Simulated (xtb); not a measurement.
xtb input (GFN2-xTB):

```bash
xtb mol.xyz --gfn 2 --sp --chrg -1 --uhf 1
```
mol.xyz:
```
4

B     -0.09204277     0.13541101     0.33572135
F     -1.10489359    -0.74593739    -0.07901131
F      0.02219153     1.21225224    -0.55982789
F      1.13383693    -0.54154318     0.45232733
```

Output:

```
-----------------------------------------------------------
     |                   =====================                   |
     |                           x T B                           |
     |                   =====================                   |
     |                         S. Grimme                         |
     |          Mulliken Center for Theoretical Chemistry        |
     |                    University of Bonn                     |
      -----------------------------------------------------------

   xtb is free software: you can redistribute it and/or modify it under
   the terms of the GNU Lesser General Public License as published by
   the Free Software Foundation, either version 3 of the License, or
   (at your option) any later version.

   xtb is distributed in the hope that it will be useful,
   but WITHOUT ANY WARRANTY; without even the implied warranty of
   MERCHANTABILITY or FITNESS FOR A PARTICULAR PURPOSE.  See the
   GNU Lesser General Public License for more details.

   Cite this work as:
   * C. Bannwarth, E. Caldeweyher, S. Ehlert, A. Hansen, P. Pracht,
     J. Seibert, S. Spicher, S. Grimme, WIREs Comput. Mol. Sci., 2020, 11,
     e01493. DOI: 10.1002/wcms.1493

   for GFN2-xTB:
   * C. Bannwarth, S. Ehlert and S. Grimme., J. Chem. Theory Comput., 2019,
     15, 1652-1671. DOI: 10.1021/acs.jctc.8b01176
   for GFN1-xTB:
   * S. Grimme, C. Bannwarth, P. Shushkov, J. Chem. Theory Comput., 2017,
     13, 1989-2009. DOI: 10.1021/acs.jctc.7b00118
   for GFN0-xTB:
   * P. Pracht, E. Caldeweyher, S. Ehlert, S. Grimme, ChemRxiv, 2019, preprint.
     DOI: 10.26434/chemrxiv.8326202.v1
   for GFN-FF:
   * S. Spicher and S. Grimme, Angew. Chem. Int. Ed., 2020, 59, 15665-15673.
     DOI: 10.1002/anie.202004239

   for ALPB and GBSA implicit solvation:
   * S. Ehlert, M. Stahn, S. Spicher, S. Grimme, J. Chem. Theory Comput.,
     2021, 17, 4250-4261. DOI: 10.1021/acs.jctc.1c00471

   for ddCOSMO and CPCM-X implicit solvation:
   * M. Stahn, S. Ehlert, S. Grimme, J. Phys. Chem. A,
     2023, XX, XXXX-XXXX. DOI: 10.1021/acs.jpca.3c04382

   for DFT-D4:
   * E. Caldeweyher, C. Bannwarth and S. Grimme, J. Chem. Phys., 2017,
     147, 034112. DOI: 10.1063/1.4993215
   * E. Caldeweyher, S. Ehlert, A. Hansen, H. Neugebauer, S. Spicher,
     C. Bannwarth and S. Grimme, J. Chem. Phys., 2019, 150, 154122.
     DOI: 10.1063/1.5090222
   * E. Caldeweyher, J.-M. Mewes, S. Ehlert and S. Grimme, Phys. Chem. Chem. Phys.
     2020, 22, 8499-8512. DOI: 10.1039/D0CP00502A

   for sTDA-xTB:
   * S. Grimme and C. Bannwarth, J. Chem. Phys., 2016, 145, 054103.
     DOI: 10.1063/1.4959605

   in the mass-spec context:
   * V. Asgeirsson, C. Bauer and S. Grimme, Chem. Sci., 2017, 8, 4879.
     DOI: 10.1039/c7sc00601b
   * J. Koopman and S. Grimme, ACS Omega 2019, 4, 12, 15120-15133.
     DOI: 10.1021/acsomega.9b02011

   for metadynamics refer to:
   * S. Grimme, J. Chem. Theory Comput., 2019, 155, 2847-2862
     DOI: 10.1021/acs.jctc.9b00143

   for SPH calculations refer to:
   * S. Spicher and S. Grimme, J. Chem. Theory Comput., 2021, 17, 1701-1714
     DOI: 10.1021/acs.jctc.0c01306

   for ONIOM refer to:
   * C. Plett, A. Katbashev, S. Ehlert, S. Grimme, M. Bursch,
     Phys. Chem. Chem. Phys., 2023, 25, 17860-17868. DOI: 10.1039/D3CP02178E

   for DIPRO refer to:
   * J. Kohn, N. Gildemeister, S. Grimme, D. Fazzi, A. Hansen,
     J. Chem. Phys., 2023, just accepted.

   for PTB refer to:
   * S. Grimme, M. Mueller, A. Hansen, J. Chem. Phys., 2023, 158, 124111.
     DOI: 10.1063/5.0137838

   with help from (in alphabetical order)
   P. Atkinson, C. Bannwarth, F. Bohle, G. Brandenburg, E. Caldeweyher
   M. Checinski, S. Dohm, S. Ehlert, S. Ehrlich, I. Gerasimov, C. Hölzer
   A. Katbashev, J. Kohn, J. Koopman, C. Lavigne, S. Lehtola, F. März, M. Müller,
   F. Musil, H. Neugebauer, J. Pisarek, C. Plett, P. Pracht, F. Pultar,
   J. Seibert, P. Shushkov, S. Spicher, M. Stahn, M. Steiner, T. Strunk,
   J. Stückrath, T. Rose, and J. Unsleber

   ID    Z sym.   atoms
    1    5 B      1
    2    9 F      2-4

           -------------------------------------------------
          |                Calculation Setup                |
           -------------------------------------------------

           -------------------------------------------------
          |                 G F N 2 - x T B                 |
           -------------------------------------------------

        Reference                      10.1021/acs.jctc.8b01176
      * Hamiltonian:
        H0-scaling (s, p, d)           1.850000    2.230000    2.230000
        zeta-weighting                 0.500000
      * Dispersion:
        s8                             2.700000
        a1                             0.520000
        a2                             5.000000
        s9                             5.000000
      * Repulsion:
        kExp                           1.500000    1.000000
        rExp                           1.000000
      * Coulomb:
        alpha                          2.000000
        third order                    shell-resolved
        anisotropic                    true
        a3                             3.000000
        a5                             4.000000
        cn-shift                       1.200000
        cn-exp                         4.000000
        max-rad                        5.000000

          ...................................................
          :                      SETUP                      :
          :.................................................:
          :  # basis functions                  16          :
          :  # atomic orbitals                  16          :
          :  # shells                            8          :
          :  # electrons                        25          :
          :  max. iterations                   250          :
          :  Hamiltonian                  GFN2-xTB          :
          :  restarted?                      false          :
          :  GBSA solvation                  false          :
          :  PC potential                    false          :
          :  electronic temp.          300.0000000     K    :
          :  accuracy                    1.0000000          :
          :  -> integral cutoff          0.2500000E+02      :
          :  -> integral neglect         0.1000000E-07      :
          :  -> SCF convergence          0.1000000E-05 Eh   :
          :  -> wf. convergence          0.1000000E-03 e    :
          :  Broyden damping             0.4000000          :
          :  net charge                         -1          :
          :  unpaired electrons                  1          :
          ...................................................

 iter      E             dE          RMSdq      gap      omega  full diag
   1    -15.6303428 -0.156303E+02  0.103E+01   13.75       0.0  T
   2    -15.7179573 -0.876145E-01  0.586E+00   14.00       1.0  T
   3    -15.7239354 -0.597814E-02  0.160E+00   14.34       1.0  T
   4    -15.7244650 -0.529603E-03  0.359E-01   14.46       1.0  T
   5    -15.7244488  0.161717E-04  0.868E-02   14.43       1.0  T
   6    -15.7244622 -0.133412E-04  0.750E-02   14.45       1.0  T
   7    -15.7244862 -0.240099E-04  0.195E-02   14.44       2.6  T
   8    -15.7244878 -0.164991E-05  0.142E-03   14.44      35.2  T
   9    -15.7244878 -0.537857E-08  0.183E-04   14.44     272.5  T
  10    -15.7244878 -0.153214E-09  0.254E-05   14.44    1969.5  T

   *** convergence criteria satisfied after 10 iterations ***

         #    Occupation            Energy/Eh            Energy/eV
      -------------------------------------------------------------
         1        2.0000           -0.5316037             -14.4657
       ...           ...                  ...                  ...
         7        2.0000           -0.2553188              -6.9476
         8        2.0000           -0.2317899              -6.3073
         9        2.0000           -0.2317899              -6.3073
        10        2.0000           -0.2242207              -6.1014
        11        2.0000           -0.2222900              -6.0488
        12        2.0000           -0.2222900              -6.0488
        13        1.0000            0.0140040               0.3811 (HOMO)
        14                          0.5446895              14.8218 (LUMO)
        15                          0.5446895              14.8218
        16                          0.5862697              15.9532
      -------------------------------------------------------------
                  HL-Gap            0.5306855 Eh           14.4407 eV
             Fermi-level            0.0876019 Eh            2.3838 eV

 SCC (total)                   0 d,  0 h,  0 min,  0.005 sec
 SCC setup                      ...        0 min,  0.000 sec (  3.478%)
 Dispersion                     ...        0 min,  0.000 sec (  0.881%)
 classical contributions        ...        0 min,  0.000 sec (  0.894%)
 integral evaluation            ...        0 min,  0.001 sec ( 14.727%)
 iterations                     ...        0 min,  0.002 sec ( 52.094%)
 molecular gradient             ...        0 min,  0.001 sec ( 21.988%)
 printout                       ...        0 min,  0.000 sec (  5.434%)

         :::::::::::::::::::::::::::::::::::::::::::::::::::::
         ::                     SUMMARY                     ::
         :::::::::::::::::::::::::::::::::::::::::::::::::::::
         :: total energy             -15.703177819715 Eh    ::
         :: gradient norm              0.064004812479 Eh/a0 ::
         :: HOMO-LUMO gap             14.440687890998 eV    ::
         ::.................................................::
         :: SCC energy               -15.724487821621 Eh    ::
         :: -> isotropic ES            0.229290833132 Eh    ::
         :: -> anisotropic ES         -0.008498440075 Eh    ::
         :: -> anisotropic XC         -0.007129614577 Eh    ::
         :: -> dispersion             -0.001204332780 Eh    ::
         :: repulsion energy           0.021310001906 Eh    ::
         :: add. restraining           0.000000000000 Eh    ::
         :: total charge              -1.000000000000 e     ::
         :::::::::::::::::::::::::::::::::::::::::::::::::::::

           -------------------------------------------------
          |                Property Printout                |
           -------------------------------------------------

    * Orbital Energies and Occupations

         #    Occupation            Energy/Eh            Energy/eV
      -------------------------------------------------------------
         1        2.0000           -0.5316037             -14.4657
         2        2.0000           -0.5247950             -14.2804
         3        2.0000           -0.5247950             -14.2804
         4        2.0000           -0.2817163              -7.6659
         5        2.0000           -0.2624734              -7.1423
         6        2.0000           -0.2624734              -7.1423
         7        2.0000           -0.2553188              -6.9476
         8        2.0000           -0.2317899              -6.3073
         9        2.0000           -0.2317899              -6.3073
        10        2.0000           -0.2242207              -6.1014
        11        2.0000           -0.2222900              -6.0488
        12        2.0000           -0.2222900              -6.0488
        13        1.0000            0.0140040               0.3811 (HOMO)
        14                          0.5446895              14.8218 (LUMO)
        15                          0.5446895              14.8218
        16                          0.5862697              15.9532
      -------------------------------------------------------------
                  HL-Gap            0.5306855 Eh           14.4407 eV
Note: The following floating-point exceptions are signalling: IEEE_UNDERFLOW_FLAG IEEE_DENORMAL
normal termination of xtb
             Fermi-level            0.0876019 Eh            2.3838 eV

     #   Z          covCN         q      C6AA      α(0)
     1   5 B        2.159     0.410    29.659    11.259
     2   9 F        0.720    -0.470    14.445     4.488
     3   9 F        0.720    -0.470    14.445     4.488
     4   9 F        0.720    -0.470    14.445     4.488

 Mol. C6AA /au·bohr⁶  :        271.233087
 Mol. C8AA /au·bohr⁸  :       6319.610796
 Mol. α(0) /au        :         24.723083

Wiberg/Mayer (AO) data.
largest (>0.10) Wiberg bond orders for each atom

 ---------------------------------------------------------------------------
     #   Z sym  total        # sym  WBO       # sym  WBO       # sym  WBO
 ---------------------------------------------------------------------------
     1   5 B    2.428 --     3 F    0.809     2 F    0.809     4 F    0.809
     2   9 F    0.857 --     1 B    0.809
     3   9 F    0.857 --     1 B    0.809
     4   9 F    0.857 --     1 B    0.809
 ---------------------------------------------------------------------------

Topologies differ in total number of bonds
Writing topology from bond orders to xtbtopo.mol

molecular dipole:
                 x           y           z       tot (Debye)
 q only:       -0.117       0.172       0.426
   full:       -0.037       0.054       0.134       0.380
molecular quadrupole (traceless):
                xx          xy          yy          xz          yz          zz
 q only:       -1.904      -0.624      -1.410      -1.547       2.276       3.315
  q+dip:       -2.066      -0.677      -1.530      -1.678       2.469       3.596
   full:       -1.920      -0.629      -1.422      -1.560       2.295       3.342

           -------------------------------------------------
          | TOTAL ENERGY              -15.703177819715 Eh   |
          | GRADIENT NORM               0.064004812479 Eh/α |
          | HOMO-LUMO GAP              14.440687890998 eV   |
           -------------------------------------------------

------------------------------------------------------------------------
------------------------------------------------------------------------
 total:
 SCF:
```
